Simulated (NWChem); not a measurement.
**USCAN-D3(BJ)/6-31++G(d,p) (spherical functions) run of S2 (sulfur dimer)**

What is the adiabatic electron affinity of S2 (sulfur dimer) at USCAN-D3(BJ)/6-31++G** (spherical functions)? 

Program for the calculation: NWChem 7.3.0.

1 further run of the same task is left out (set aside as unsound or not needed).

**Experimental background.**

From Huber and Herzberg, Constants of Diatomic Molecules, for the gas: bond length 1.8892 Å.

The results are compared with them further down.

## Step 1: Starting point

S2: 2 atoms, total charge 0, spin state triplet. As SMILES, `S=S`. Geometry: the measured bond length. The run starts from this shape.

Bond lengths: S1–S2 1.889 Å.

## Step 2: A structure relaxation at USCAN-D3(BJ)/6-31++G(d,p) (spherical functions)

The input, mol.nw:

```
start mol
title "S2"
memory 2200 mb
charge 0

geometry
   S      0.000000     0.000000     0.000000
   S      0.000000     0.000000     1.889200
end

basis spherical bse
   * library 6-31++G**
end

dft
   xc scan
   mult 3
   disp vdw 4
   grid xfine
   convergence energy 1e-08
   iterations 150
   mulliken
   print low
end

driver
   maxiter 50
end

task dft optimize
```

Run with:

```bash
$ nwchem mol.nw > mol.out
```

What it wrote:

```text
[...]
 Group name             D4h
[...]
 d= 0,ls=0.0,diis     1   -796.3646239161 -8.68D+02  9.30D-03  4.72D-02     0.6
[...]
         Total DFT energy =     -796.388053848042
[...]
@    0    -796.38805385  0.0D+00  0.01799  0.01799  0.00000  0.00000      3.0
[...]
         Total DFT energy =     -796.388472582480
[...]
         Total DFT energy =     -796.388538538832
[...]
@    1    -796.38853854 -4.8D-04  0.00066  0.00066  0.01533  0.02655      7.0
[...]
 d= 0,ls=0.0,diis     5   -796.3885392417 -3.39D-11  9.81D-08  2.39D-12     8.4
[...]
         Total DFT energy =     -796.388539241730
      One electron energy =    -1239.875976168739
           Coulomb energy =      424.285944501950
    Exchange-Corr. energy =      -51.415686766776
 Nuclear repulsion energy =       70.617396365901
    Dispersion correction =       -0.000217174066
[...]
      Total Density - Mulliken Population Analysis
     ---------------------------------------------
    Atom       Charge   Shell Charges
 -----------   ------   -------------------------------------------------------
    1 S   16    16.00   2.00  2.00  5.97  1.39  2.91  0.58  1.09 -0.02  0.03  0.06
    2 S   16    16.00   2.00  2.00  5.97  1.39  2.91  0.58  1.09 -0.02  0.03  0.06
[...]
      <S2> =      2.0046 (Exact =     2.0000)
[...]
         Total DFT energy =   -796.388539241730
                         DFT ENERGY GRADIENTS
    atom               coordinates                        gradient
                 x          y          z           x          y          z
   1 S       0.000000   0.000000  -1.812585    0.000000   0.000000   0.000044
   2 S       0.000000   0.000000   1.812585    0.000000   0.000000  -0.000044
[...]
@    2    -796.38853924 -7.0D-07  0.00004  0.00004  0.00058  0.00100      9.1
[...]
      Optimization converged
[...]
@    2    -796.38853924 -7.0D-07  0.00004  0.00004  0.00058  0.00100      9.1
[...]
```

Wall time 9.9 s (1 thread of Intel Xeon Platinum 8259CL at 2.50GHz (Skylake/Cascade Lake), shared host); peak memory 0.12 GiB.

The path in brief:

```tsv
step	energy from the first frame kept (eV)
0	0.0000
1	-0.0132
2	-0.0132
```

After the run. Bond lengths: S1–S2 1.918 Å.

## Step 3: The doublet anion at the same level

The input, calc.xyz:

```xyz
2
S2
S      0.000000     0.000000     0.000000
S      0.000000     0.000000     1.889200
```

The input, calc.nw:

```
START calc
TITLE "S2"
memory stack 880 mb heap 220 mb global 1100 mb
charge -1

GEOMETRY units angstroms noautosym
   load format xyz calc.xyz
END

BASIS "ao basis" spherical bse
   S library 6-31++G**
END

DFT
   xc scan
   mult 2
   disp vdw 4
   grid xfine
   convergence energy 1e-08
   iterations 150
   mulliken
   print low
END

DRIVER
   maxiter 50
END

TASK dft optimize
```

Run with:

```bash
$ nwchem calc.nw > calc.out
```

What it wrote:

```text
[...]
 d= 0,ls=0.0,diis     1   -796.1522102994 -8.68D+02  4.44D-02  4.49D-01     1.5
[...]
         Total DFT energy =     -796.439723423844
[...]
@    0    -796.43972342  0.0D+00  0.07613  0.07613  0.00000  0.00000     32.5
[...]
         Total DFT energy =     -796.447250741563
[...]
@    1    -796.44883973 -9.1D-03  0.01039  0.01039  0.06533  0.11315     52.2
[...]
         Total DFT energy =     -796.449076414783
[...]
         Total DFT energy =     -796.449098182906
[...]
@    2    -796.44909818 -2.6D-04  0.00030  0.00030  0.01422  0.02462     69.8
[...]
 d= 0,ls=0.0,diis     3   -796.4490984052 -2.99D-09  2.04D-06  7.09D-09    73.7
[...]
         Total DFT energy =     -796.449098405225
      One electron energy =    -1240.197291551703
           Coulomb energy =      428.825439033967
    Exchange-Corr. energy =      -51.621238307627
 Nuclear repulsion energy =       66.544209251366
    Dispersion correction =       -0.000216831228
[...]
      Total Density - Mulliken Population Analysis
     ---------------------------------------------
    Atom       Charge   Shell Charges
 -----------   ------   -------------------------------------------------------
    1 S   16    16.50   2.00  2.00  5.97  1.34  2.94  0.61  1.40  0.02  0.17  0.04
    2 S   16    16.50   2.00  2.00  5.97  1.34  2.94  0.61  1.40  0.02  0.17  0.04
[...]
      <S2> =      0.7529 (Exact =     0.7500)
[...]
         Total DFT energy =   -796.449098405225
                         DFT ENERGY GRADIENTS
    atom               coordinates                        gradient
                 x          y          z           x          y          z
   1 S       0.000000   0.000000  -1.923533    0.000000  -0.000000   0.000017
   2 S       0.000000   0.000000   1.923533   -0.000000   0.000000  -0.000017
[...]
@    3    -796.44909841 -2.2D-07  0.00002  0.00002  0.00042  0.00072     76.1
[...]
      Optimization converged
[...]
@    3    -796.44909841 -2.2D-07  0.00002  0.00002  0.00042  0.00072     76.1
[...]
```

Wall time 77 s (1 thread of Intel Xeon Platinum 8259CL at 2.50GHz (Skylake/Cascade Lake), shared host); peak memory 0.12 GiB.

Step by step:

```tsv
step	energy from the first frame kept (eV)
0	0.0000
1	-0.2481
2	-0.2551
3	-0.2551
```

After the run. Bond lengths: S1–S2 2.036 Å.

## Step 4: Outcome

At USCAN-D3(BJ)/6-31++G** (spherical functions):

| quantity | value |
| --- | --- |
| triplet S2: total energy at the end | -796.38854 Eh |
| triplet S2: bond length | 1.918 Å |
| triplet S2: dispersion energy | -0.57 kJ/mol |
| triplet S2: ⟨S²⟩ | 2.005 |
| doublet anion: total energy at the end | -796.44910 Eh |
| doublet anion: bond length | 2.036 Å |
| doublet anion: dispersion energy | -0.57 kJ/mol |
| doublet anion: ⟨S²⟩ | 0.753 |
| adiabatic electron affinity (to the doublet anion, no zero-point term) | 1.648 eV |

What this shows: The adiabatic electron affinity (to the doublet anion, no zero-point term) is 1.65 eV (159 kJ/mol). The optimisation (triplet S2) took 3 steps and changed the energy by -0.013 eV. Experiment gives 1.889 Å for the bond length (Huber and Herzberg, Constants of Diatomic Molecules), so the computed value is 0.029 Å (1.5 %) too high. The optimisation (doublet anion) took 4 steps and changed the energy by -0.255 eV.
